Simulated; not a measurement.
# [NH4]+ (ammonium) at 6 levels

We compute a comparison of 6 runs (UHF/6-31G, B2PLYP/3-21G, r2SCAN/3-21G, r2SCAN/6-31G, wB97X/6-31G, CCSD(T)/6-31G) of [NH4]+ (ammonium). 

The results are computed with an electronic-structure code.

2 further runs of the same task are left out: 1 that didn't finish, 1 set aside as unsound or not needed.

**What is known from experiment.**

The rotational data for the gas-phase ion belong to the deuterated isotopologue $\mathrm{NH_3D^+}$, a prolate symmetric top. Its ground-state constant is $B_0 = 131412.1315 \pm 0.013$ MHz ($1\sigma$), from millimetre-wave action spectroscopy of ions in a 4 K trap, fitted together with earlier ro-vibrational data [2]. The $J_K = 1_0$–$0_0$ frequency, equal to $2B_0 - 4D_J$, is $262817 \pm 6$ MHz ($3\sigma$), derived from infrared laser spectra, in a discharge, of the isotopologue's $\nu_4$ band, which is an N–H stretch and not the bend that carries this label in $\mathrm{NH_4^+}$ [1]. Zero-point motion places $B_0$ slightly below the equilibrium constant.

The vibrational values come from infrared spectra of ions in ices. The $\nu_4$ bend lies near 1450 cm$^{-1}$ in unphotolysed HNCO/NH$_3$ ice warmed to 120 K [4], near 1475 cm$^{-1}$ in photolysed H$_2$O/CO$_2$/NH$_3$/O$_2$ ices at 160 K [4], and near 1490 cm$^{-1}$ in ion-irradiated H$_2$O:NH$_3$:CO ice at 13 K [3]. Differences in matrix, counterion and temperature may explain the spread. A broad feature at 3000 cm$^{-1}$ in the HNCO/NH$_3$ ice is assigned to $\nu_1$, following earlier literature, and blends with overtones and combinations [4]. That stretch is infrared-inactive in the free tetrahedral ion, so the feature is a doubtful measure of its frequency.

Sources

[1] "Improved determination of the 1(0)-0(0) rotational frequency of NH3D+ from the high resolution spectrum of the v4 infrared band" (2013, arXiv:1306.3792)
[2] "Laboratory rotational ground state transitions of NH$_3$D$^+$ and CF$^+$" (2016, arXiv:1607.02369)
[3] "Radiolysis of ammonia-containing ices by energetic, heavy and highly charged ions inside dense astrophysical environments" (2009, arXiv:0910.3595)
[4] "Origin of the 6.85 micron band near young stellar objects: The ammonium ion (NH4+) revisited" (2002, arXiv:astro-ph/0212230)

The runs below aren't set against these values.

## Step 1: The molecule

[NH4]+ has 5 atoms, charge +1, and is taken as a singlet. SMILES: `[NH4+]`. The H2–N1 distance was set to 1.544 Å, away from the relaxed value. At this shape a bond of the SMILES string is far longer than usual.

Bond lengths: N1–H3 1.029 Å, N1–H4 1.030 Å, N1–H5 1.030 Å. Angles: H3–N1–H4 109.5°, H3–N1–H5 109.4°, H4–N1–H5 109.5°.

## Step 2: The energy at UHF/6-31G (run 1)

Input file molecule.yaml:

```yaml
crystal:
  periodic: [false, false, false]
  atoms:
    - {symbol: "N", position_ang: [-0.227831, 0.225451, -0.402869]}
    - {symbol: H, position_ang: [0.455870, -0.450720, 0.805650]}
    - {symbol: H, position_ang: [-1.205811, 0.442941, -0.166309]}
    - {symbol: H, position_ang: [-0.203831, -0.411949, -1.211079]}
    - {symbol: H, position_ang: [0.269969, 1.095881, -0.636829]}
basis:
  gaussian:
    orbitals: 6-31G
hamiltonian:
  xc: hf
magnetization:
  spin_polarized: true
total_charge: 1
accuracy: high
```

Launch:

```bash
$ dft run molecule.yaml --threads 1 --pin off --max-ram 2610MiB --events-out events.jsonl --progress --plain --runs-dir runs
```

The log of the run:

```text
Warning: RAYON_NUM_THREADS=1 ignored (pool sized by the plan → 1); use --threads N
Functional definition: HF
  name "HF"
  exchange = exact_x
  correlation = 0
409 factors; integrals over basis functions are off by at most 3.7e-9 eV
mean field evaluation 1: about -1530.5755 eV, gradient 3.3e1 eV
mean field evaluation 2: about -1530.5730 eV, gradient 3.3e1 eV
mean field evaluation 4: about -1535.2637 eV, gradient 1.0e0 eV
mean field evaluation 8: about -1535.2751 eV, gradient 1.7e-5 eV
mean field evaluation 16: about -1534.4392 eV, gradient 4.8e0 eV
mean field evaluation 32: about -1533.5793 eV, gradient 2.0e1 eV
mean field -1535.27506505 eV, -56.4203179940 hartree, gradient 1.4e-8 eV, S^2 0.000000; 1 other end points of the search recorded, 0 dependent functions left out
reference -1535.27506505 eV, -56.4203179940 hartree; 5, 5 occupied and 12, 12 virtual orbitals, 409 factors
Total energy: -1535.27506505 eV, -56.4203179940 hartree
```

It took 0.1 s on 1 thread of Intel Xeon 6975P-C (Granite Rapids), shared host.

## Step 3: A single-point energy at B2PLYP/3-21G (run 2)

Input file in.yaml:

```yaml
crystal:
  periodic: [false, false, false]
  atoms:
    - {symbol: "N", position_ang: [-0.227831, 0.225451, -0.402869]}
    - {symbol: H, position_ang: [0.455870, -0.450720, 0.805650]}
    - {symbol: H, position_ang: [-1.205811, 0.442941, -0.166309]}
    - {symbol: H, position_ang: [-0.203831, -0.411949, -1.211079]}
    - {symbol: H, position_ang: [0.269969, 1.095881, -0.636829]}
basis:
  gaussian:
    orbitals: 3-21G.json
total_charge: 1
hamiltonian:
  xc: {name: B2PLYP}
correlation:
  frozen_orbitals: {H: 0, "N": 1}
accuracy: high
```

The basis set 3-21G is read from a file made from the Basis Set Exchange's data (not shown).

Launch:

```bash
$ dft run in.yaml --threads 1 --pin off --max-ram 2610MiB --events-out events.jsonl --progress --plain --runs-dir runs
```

The log of the run (excerpt; [...] marks lines left out):

```text
Warning: RAYON_NUM_THREADS=1 ignored (pool sized by the plan → 1); use --threads N
Functional definition: B2PLYP
  name "B2PLYP"
[...]
337 factors; integrals over basis functions are off by at most 1.8e-8 eV
[...]
mean field -1534.33838442 eV, -56.3858956156 hartree, gradient 3.8e-8 eV, S^2 0.000000; 0 other end points of the search recorded, 0 dependent functions left out
1 core orbitals not correlated: weight in the atoms' cores, before any rotation towards them, 1.000 or more for the frozen orbitals, at most 0.000 for the correlated occupied ones
reference -1534.33839886 eV, -56.3858961460 hartree; 4, 4 occupied and 12, 12 virtual orbitals, 337 factors
second order -4.47973707 eV of doubles, -0.00000000 eV of singles
Total energy: -1535.54792786 eV, -56.4303455173 hartree
```

It took 0.42 s on 1 thread of Intel Xeon 6975P-C (Granite Rapids), shared host.

Runs 3 to 5 aren't shown in full; the table further down has their settings and results.

## Step 4: A single-point energy at CCSD(T)/6-31G (run 6)

Input file job.yaml:

```yaml
crystal:
  periodic: [false, false, false]
  atoms:
    - {symbol: "N", position_ang: [-0.227831, 0.225451, -0.402869]}
    - {symbol: H, position_ang: [0.455870, -0.450720, 0.805650]}
    - {symbol: H, position_ang: [-1.205811, 0.442941, -0.166309]}
    - {symbol: H, position_ang: [-0.203831, -0.411949, -1.211079]}
    - {symbol: H, position_ang: [0.269969, 1.095881, -0.636829]}
basis:
  gaussian: {orbitals: 6-31G}
total_charge: 1
correlation: {method: ccsd_t, frozen_orbitals: {H: 0, "N": 1}}
accuracy: high
scf: {omitted_lower_state_checks: [cluster_reference, increment]}
```

Launch:

```bash
$ dft run job.yaml --threads 1 --pin off --max-ram 2610MiB --events-out events.jsonl --progress --plain --runs-dir runs
```

The log of the run (excerpt; [...] marks lines left out):

```text
Warning: RAYON_NUM_THREADS=1 ignored (pool sized by the plan → 1); use --threads N
[... 2 set-up lines as earlier in the session ...]
[...]
409 factors; integrals over basis functions are off by at most 3.7e-9 eV
[...]
mean field -1535.27506505 eV, -56.4203179940 hartree, gradient 2.0e-8 eV, S^2 0.000000; 0 other end points of the search recorded, 0 dependent functions left out
1 core orbitals not correlated: weight in the atoms' cores, before any rotation towards them, 1.000 or more for the frozen orbitals, at most 0.000 for the correlated occupied ones
reference -1535.27506505 eV, -56.4203179940 hartree; 4, 4 occupied and 12, 12 virtual orbitals, 409 factors
second order -3.59876101 eV of doubles, -0.00000000 eV of singles
cycle   1  -3.82776665 eV  change   -2.3e-1 eV  update   5.5e-2
[...]
cycle  19  -4.08738956 eV  change  -3.4e-10 eV  update  8.6e-11
perturbative correction -0.06029201 eV, -0.0022156903 hartree
Total energy: -1539.42274662 eV, -56.5727424801 hartree
Checks for a lower state left out: cluster_reference, increment
```

Wall time 0.1 s (1 thread of Intel Xeon 6975P-C (Granite Rapids), shared host).

## Step 5: All runs side by side

```
run          level  frozen core orbitals  energy (Eh)  wall time
  1      UHF/6-31G                     –   -56.420318      0.1 s
  2   B2PLYP/3-21G                     1   -56.430346     0.42 s
  3   r2SCAN/3-21G                     –   -56.480610      0.6 s
  4   r2SCAN/6-31G                     –   -56.765461     0.65 s
  5    wB97X/6-31G                     –   -56.782809      1.3 s
  6  CCSD(T)/6-31G                     1   -56.572742      0.1 s
```

## Step 6: Outcome

| quantity | value |
| --- | --- |
| run 6: total energy | -56.57274 Eh |
| run 6: correlation energy (1 core orbital frozen) | -152.4 mEh |
| run 6: (T) correction | -2.22 mEh |
| run 6: T1 diagnostic | 0.014 |

Totals of different functionals can't be ranked against each other. All runs together took 3.1 s, the longest 1.3 s.
